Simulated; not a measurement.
# The magnesium atom (singlet): density functionals in cc-pVDZ, part 2 of 2

Gaussian basis; cc-pVDZ, all electrons in the functionals, frozen cores in the correlation of double hybrids and RPA.

## (12) BHLYP (restricted)

The input, in.yaml:

```yaml
crystal:
  periodic: [false, false, false]
  atoms:
    - {symbol: Mg, position_ang: [0.000000, 0.000000, 0.000000]}
basis:
  gaussian: {orbitals: cc-pVDZ}
hamiltonian: {xc: {name: BHLYP}}
```

Launch:

```
$ dft run in.yaml --threads 1 --pin off --events-out ev --progress --plain --max-ram 3916MiB
```

What it wrote:

```text
Functional definition: BHLYP
  name "BHLYP"
  cite "Becke, J. Chem. Phys. 98, 1372 (1993) doi:10.1063/1.464304"
  cite "Becke, Phys. Rev. A 38, 3098 (1988) doi:10.1103/PhysRevA.38.3098"
  cite "Lee, Yang & Parr, Phys. Rev. B 37, 785 (1988) doi:10.1103/PhysRevB.37.785"
  parameter a = 0.5
  exchange = (1 - a)*b88_x + a*exact_x
  correlation = lyp_c
91 factors; integrals over basis functions are off by at most 1.5e-4 eV
mean field evaluation 1: about -5444.2339 eV, gradient 1.4e-1 eV
mean field evaluation 2: about -5444.2338 eV, gradient 1.3e-1 eV
mean field evaluation 4: about -5444.2341 eV, gradient 1.0e-3 eV
mean field evaluation 8: about -5444.2341 eV, gradient 1.7e-5 eV
mean field -5444.23405495 eV, -200.0719112850 hartree, gradient 1.7e-5 eV, S^2 0.000000; 0 other end points of the search recorded, 0 dependent functions left out
reference -5444.23414955 eV, -200.0719147615 hartree; 6, 6 occupied and 12, 12 virtual orbitals, 91 factors
Total energy: -5444.23414955 eV, -200.0719147615 hartree
```

Wall time 0.26 s (1 thread of Intel Xeon, shared host).

## (13) CAM-B3LYP (restricted)

Edit in.yaml of step 12 so:

```diff
@@ -6,2 +6,2 @@
   gaussian: {orbitals: cc-pVDZ}
-hamiltonian: {xc: {name: BHLYP}}
+hamiltonian: {xc: {name: CAM-B3LYP}}
```

Same command.

What it wrote, cut to the lines that bear on the results:

```text
Functional definition: CAM-B3LYP
  name "CAM-B3LYP"
  cite "Yanai, Tew & Handy, Chem. Phys. Lett. 393, 51 (2004) doi:10.1016/j.cplett.2004.06.011"
  cite "Iikura, Tsuneda, Yanai & Hirao, J. Chem. Phys. 115, 3540 (2001) doi:10.1063/1.1383587"
  cite "Becke, Phys. Rev. A 38, 3098 (1988) doi:10.1103/PhysRevA.38.3098"
  cite "Lee, Yang & Parr, Phys. Rev. B 37, 785 (1988) doi:10.1103/PhysRevB.37.785"
  cite "Vosko, Wilk & Nusair, Can. J. Phys. 58, 1200 (1980) doi:10.1139/p80-159"
[...]
  # Exact exchange under (alpha + beta erf(omega r))/r, Becke's under what is left of 1/r.
[...]
91 factors; integrals over basis functions are off by at most 1.5e-4 eV
55 factors; integrals over basis functions are off by at most 7.1e-5 eV
[...]
mean field -5444.12620708 eV, -200.0679479489 hartree, gradient 4.4e-5 eV, S^2 0.000000; 0 other end points of the search recorded, 0 dependent functions left out
reference -5444.12627608 eV, -200.0679504846 hartree; 6, 6 occupied and 12, 12 virtual orbitals, 91 factors
Total energy: -5444.12627608 eV, -200.0679504846 hartree
```

Wall time 0.26 s (1 thread of Intel Xeon, shared host).

## (14) wB97X-V (restricted)

Edit in.yaml of step 13 so:

```diff
@@ -6,2 +6,2 @@
   gaussian: {orbitals: cc-pVDZ}
-hamiltonian: {xc: {name: CAM-B3LYP}}
+hamiltonian: {xc: {name: wB97X-V}}
```

Same command.

What it wrote, cut to the lines that bear on the results:

```text
Functional definition: wB97X-V
  name "wB97X-V"
  cite "Mardirossian & Head-Gordon, Phys. Chem. Chem. Phys. 16, 9904 (2014) doi:10.1039/C3CP54374A"
  cite "Becke, J. Chem. Phys. 107, 8554 (1997) doi:10.1063/1.475007"
  cite "Vydrov & Van Voorhis, J. Chem. Phys. 133, 244103 (2010) doi:10.1063/1.3521275"
[...]
      + integral(e_c_pw_opposite_spin*poly(b97_u_opposite, cos0, cos1)) + vv10(b, c)
91 factors; integrals over basis functions are off by at most 1.5e-4 eV
48 factors; integrals over basis functions are off by at most 1.2e-4 eV
[...]
mean field -5443.03840334 eV, -200.0279718988 hartree, gradient 1.8e-6 eV, S^2 0.000000; 0 other end points of the search recorded, 0 dependent functions left out
reference -5443.03840217 eV, -200.0279718559 hartree; 6, 6 occupied and 12, 12 virtual orbitals, 91 factors
Total energy: -5443.03840217 eV, -200.0279718559 hartree
```

Run time: 0.72 s. Hardware: 1 thread of Intel Xeon, shared host.

## (15) wB97M-V (restricted)

Edit in.yaml of step 14 so:

```diff
@@ -6,2 +6,3 @@
   gaussian: {orbitals: cc-pVDZ}
-hamiltonian: {xc: {name: wB97X-V}}
+hamiltonian: {xc: {name: wB97M-V}}
+output: {orbitals: {seedname: orbitals}}
```

The command is unchanged.

What it wrote, cut to the lines that bear on the results:

```text
Functional definition: wB97M-V
  name "wB97M-V"
  cite "Mardirossian & Head-Gordon, J. Chem. Phys. 144, 214110 (2016) doi:10.1063/1.4952647"
  cite "Becke, J. Chem. Phys. 107, 8554 (1997) doi:10.1063/1.475007"
  cite "Vydrov & Van Voorhis, J. Chem. Phys. 133, 244103 (2010) doi:10.1063/1.3521275"
  # Of w^i u^j: cxij and so on, Table III.
[...]
  gx(w, u) = 1 - cx + cx01*u + cx10*w
  gss(w, u) = css00 + css04*u^4 + css10*w + css20*w^2 + css43*w^4*u^3
  gos(w, u) = cos00 + cos10*w + (cos20 + cos21*u)*w^2 + (cos60 + cos61*u)*w^6
[...]
      + integral(e_c_pw_mod_opposite_spin*gos(b97_w_opposite, b97_u_opposite)) + vv10(b, c)
91 factors; integrals over basis functions are off by at most 1.5e-4 eV
48 factors; integrals over basis functions are off by at most 1.2e-4 eV
[...]
mean field -5443.91955461 eV, -200.0603536106 hartree, gradient 2.9e-5 eV, S^2 0.000000; 0 other end points of the search recorded, 0 dependent functions left out
reference -5443.91958444 eV, -200.0603547070 hartree; 6, 6 occupied and 12, 12 virtual orbitals, 91 factors
Total energy: -5443.91958444 eV, -200.0603547070 hartree
```

Wall time 0.68 s (1 thread of Intel Xeon, shared host).

## (16) HSE06 (restricted)

The input, in.yaml:

```yaml
crystal:
  periodic: [false, false, false]
  atoms:
    - {symbol: Mg, position_ang: [0.000000, 0.000000, 0.000000]}
basis:
  gaussian: {orbitals: cc-pVDZ}
hamiltonian: {xc: {name: HSE06}}
```

Same command.

What it wrote, cut to the lines that bear on the results:

```text
Functional definition: HSE06
  name "HSE06"
  cite "Heyd, Scuseria & Ernzerhof, J. Chem. Phys. 118, 8207 (2003) doi:10.1063/1.1564060"
  cite "Krukau, Vydrov, Izmaylov & Scuseria, J. Chem. Phys. 125, 224106 (2006) doi:10.1063/1.2404663"
  cite "Heyd & Scuseria, J. Chem. Phys. 120, 7274 (2004) doi:10.1063/1.1668634"
  cite "Ernzerhof & Perdew, J. Chem. Phys. 109, 3313 (1998) doi:10.1063/1.476928"
  cite "Perdew, Burke & Ernzerhof, Phys. Rev. Lett. 77, 3865 (1996) doi:10.1103/PhysRevLett.77.3865"
  parent pbe
[...]
  # The whole range is PBE's own exchange, as in plane waves. The composition of these papers is wPBEh.
[...]
91 factors; integrals over basis functions are off by at most 1.5e-4 eV
19 factors; integrals over basis functions are off by at most 3.8e-5 eV
[...]
mean field -5441.06887934 eV, -199.9555932266 hartree, gradient 3.8e-6 eV, S^2 0.000000; 0 other end points of the search recorded, 0 dependent functions left out
reference -5441.06890292 eV, -199.9555940932 hartree; 6, 6 occupied and 12, 12 virtual orbitals, 91 factors
Total energy: -5441.06890292 eV, -199.9555940932 hartree
```

Run time: 0.31 s. Hardware: 1 thread of Intel Xeon, shared host.

## (17) B2PLYP (restricted)

Edit in.yaml of step 16 so:

```diff
@@ -6,2 +6,3 @@
   gaussian: {orbitals: cc-pVDZ}
-hamiltonian: {xc: {name: HSE06}}
+hamiltonian: {xc: {name: B2PLYP}}
+correlation: {electrons: outside_noble_gas}
```

Same command.

What it wrote, cut to the lines that bear on the results:

```text
Functional definition: B2PLYP
  name "B2PLYP"
  cite "Grimme, J. Chem. Phys. 124, 034108 (2006) doi:10.1063/1.2148954"
  cite "Becke, Phys. Rev. A 38, 3098 (1988) doi:10.1103/PhysRevA.38.3098"
  cite "Lee, Yang & Parr, Phys. Rev. B 37, 785 (1988) doi:10.1103/PhysRevB.37.785"
[...]
91 factors; integrals over basis functions are off by at most 1.5e-4 eV
[...]
mean field -5440.84651778 eV, -199.9474215901 hartree, gradient 1.1e-6 eV, S^2 0.000000; 0 other end points of the search recorded, 0 dependent functions left out
5 core orbitals not correlated: weight in the atoms' cores, before any rotation towards them, 1.000 or more for the frozen orbitals, at most 0.000 for the correlated occupied ones
reference -5440.84660532 eV, -199.9474248072 hartree; 1, 1 occupied and 12, 12 virtual orbitals, 91 factors
second order -0.78795149 eV of doubles, -0.00000000 eV of singles
Total energy: -5441.05935222 eV, -199.9552431116 hartree
```

Run time: 0.34 s. Hardware: 1 thread of Intel Xeon, shared host.

## (18) PBE-QIDH (restricted)

Edit in.yaml of step 17 so:

```diff
@@ -6,3 +6,3 @@
   gaussian: {orbitals: cc-pVDZ}
-hamiltonian: {xc: {name: B2PLYP}}
+hamiltonian: {xc: {name: PBE-QIDH}}
 correlation: {electrons: outside_noble_gas}
```

The command is unchanged.

What it wrote, cut to the lines that bear on the results:

```text
Functional definition: PBE-QIDH
  name "PBE-QIDH"
  cite "Brémond, Sancho-García, Pérez-Jiménez & Adamo, J. Chem. Phys. 141, 031101 (2014) doi:10.1063/1.4890314"
  cite "Perdew, Burke & Ernzerhof, Phys. Rev. Lett. 77, 3865 (1996) doi:10.1103/PhysRevLett.77.3865"
[...]
91 factors; integrals over basis functions are off by at most 1.5e-4 eV
[...]
mean field -5438.41841163 eV, -199.8581903348 hartree, gradient 1.1e-6 eV, S^2 0.000000; 0 other end points of the search recorded, 0 dependent functions left out
5 core orbitals not correlated: weight in the atoms' cores, before any rotation towards them, 1.000 or more for the frozen orbitals, at most 0.000 for the correlated occupied ones
reference -5438.41841866 eV, -199.8581905932 hartree; 1, 1 occupied and 12, 12 virtual orbitals, 91 factors
second order -0.70374674 eV of doubles, -0.00000000 eV of singles
Total energy: -5438.65300090 eV, -199.8668113318 hartree
```

Run time: 0.37 s. Hardware: 1 thread of Intel Xeon, shared host.

## (19) RPA-PBE

The input, in.yaml:

```yaml
crystal:
  periodic: [false, false, false]
  atoms:
    - {symbol: Mg, position_ang: [0.000000, 0.000000, 0.000000]}
basis:
  gaussian: {orbitals: cc-pVDZ}
hamiltonian: {xc: {name: PBE}}
correlation: {method: rpa, electrons: outside_noble_gas}
```

The command is unchanged.

What it wrote:

```text
Functional definition: PBE
  name "PBE"
  cite "Perdew, Burke & Ernzerhof, Phys. Rev. Lett. 77, 3865 (1996) doi:10.1103/PhysRevLett.77.3865"
  parent pbe
  parameter kappa = 0.804
  parameter beta = 0.06672455060314922
  exchange = pbe_x(kappa = kappa, mu = beta*pi^2/3)
  correlation = pbe_c(beta = beta)
91 factors; integrals over basis functions are off by at most 1.5e-4 eV
mean field evaluation 1: about -5440.7040 eV, gradient 6.6e-1 eV
mean field evaluation 2: about -5440.7038 eV, gradient 6.6e-1 eV
mean field evaluation 4: about -5440.7048 eV, gradient 4.8e-3 eV
mean field evaluation 8: about -5440.7048 eV, gradient 1.8e-6 eV
mean field -5440.70475914 eV, -199.9422120562 hartree, gradient 2.8e-7 eV, S^2 0.000000; 0 other end points of the search recorded, 0 dependent functions left out
5 core orbitals not correlated: weight in the atoms' cores, before any rotation towards them, 1.000 or more for the frozen orbitals, at most 0.000 for the correlated occupied ones
reference -5431.55166654 eV, -199.6058421072 hartree; 1, 1 occupied and 12, 12 virtual orbitals, 91 factors
Total energy: -5433.19833309 eV, -199.6663559871 hartree
```

Wall time 0.36 s (1 thread of Intel Xeon, shared host).

## (20) Side by side

```
functional  energy (eV)   ⟨S²⟩    time
     SPW92   -5418.2419  0.000  0.19 s
       PBE   -5440.7048  0.000  0.32 s
      BLYP   -5444.3705  0.000  0.32 s
    revPBE   -5442.9181  0.000  0.22 s
    r2SCAN   -5443.1919  0.000  0.53 s
    B97M-V   -5442.8683  0.000  0.62 s
      PBE0   -5441.2166  0.000  0.25 s
     B3LYP   -5444.7577  0.000  0.28 s
   r2SCANh   -5443.1559  0.000  0.53 s
   r2SCAN0   -5443.1032  0.000  0.53 s
     BHLYP   -5444.2341  0.000  0.26 s
 CAM-B3LYP   -5444.1263  0.000  0.26 s
   wB97X-V   -5443.0384  0.000  0.72 s
   wB97M-V   -5443.9196  0.000  0.68 s
     HSE06   -5441.0689  0.000  0.31 s
    B2PLYP   -5441.0594  0.000  0.34 s
  PBE-QIDH   -5438.6530  0.000  0.37 s
   RPA-PBE   -5433.1983  0.000  0.36 s
```

Orbital levels of the runs that wrote orbitals: PBE HOMO -4.73, LUMO -1.32 eV; PBE0 HOMO -5.44, LUMO -0.77 eV; wB97M-V HOMO -7.16, LUMO 0.73 eV.

## (21) Results

This closing draws on all 2 parts.

| quantity | value |
| --- | --- |
| spread of total energies | 26.5 eV |
| quickest, slowest | SPW92 0.19 s, wB97X-V 0.72 s |

**Reading.** Total energies of different functionals can't be ranked; only differences within one functional count. These atomic energies are the zero for atomisation energies at the same level.
